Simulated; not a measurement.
With LDA in a plane-wave PAW code, Ca in the fcc (Cu type) structure (Fm-3m) relaxes to a = 5.337 Å. Ca has 12 nearest neighbours from 3.77 Å (cuboctahedral).

Electronic character: metallic (no gap).

Measured, for comparison: a (Å) 5.553 [static lattice; 0 K; as given in Gábor I. Csonka, John P. Perdew, Adrienn Ruzsinszky et al., Physical Review B (2009), arXiv:0903.4037] against 5.337. The calculation is for a static lattice.

The cell was relaxed with LDA under the symmetry of its start.

Potentials: the later of the program's two PAW sets.
